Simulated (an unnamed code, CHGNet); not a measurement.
## Ladder of methods for the formation enthalpy of rock-salt TiC

Reference value: -0.956 eV/atom (measured, 298 K, copied from a table, unchecked, no zero-point or thermal correction; as tabulated in Wang et al. (2021), doi:10.1038/s41598-021-94550-5).

```
level (code)            value (eV/atom)  difference (eV/atom)
----------------------  ---------------  --------------------
CHGNet-r²SCAN (CHGNet)           -1.016                -0.060
LDA (unnamed code)                     -0.946                +0.010
PBE (unnamed code)                     -0.831                +0.125
PBE-D3(BJ) (unnamed code)              -0.903                +0.053
rVV10 (unnamed code)                   -0.796                +0.160
r²SCAN (unnamed code)                  -0.989                -0.033
r²SCAN-D4 (unnamed code)               -1.021                -0.065
HSE06 (unnamed code)                   -0.999                -0.043
PBE0 (unnamed code)                    -0.995                -0.039
```

LDA comes nearest (+0.010 eV/atom). Too close to it to rank, with a margin of 0.030 eV/atom (twice that across the reference) picked here for doubts on the reference and the settings, and for temperature and zero-point motion: r²SCAN (-0.033 eV/atom), PBE0 (-0.039 eV/atom), HSE06 (-0.043 eV/atom), CHGNet-r²SCAN (-0.060 eV/atom), r²SCAN-D4 (-0.065 eV/atom). PBE-D3(BJ) (+0.053 eV/atom) is nearer to the reference than the last two, but lies on LDA's side of it, where the single margin sets it apart from LDA. rVV10 (+0.160 eV/atom) misses by most.

The measured value isn't corrected to a static lattice, so vibrations enter the comparison.  HSE06 and PBE0: hybrids on metals are sensitive to the k mesh and can open a false gap. Each level is taken at its own relaxed cell. The unnamed code's density-functional and Hartree–Fock values are scalar-relativistic unless marked +SOC, with PAW data made under PBE.

Machine-learned potentials (CHGNet-r²SCAN) are trained on DFT data, which may include these solids.

Differences are worked out from the printed values.

The unnamed code is a first-principles code.
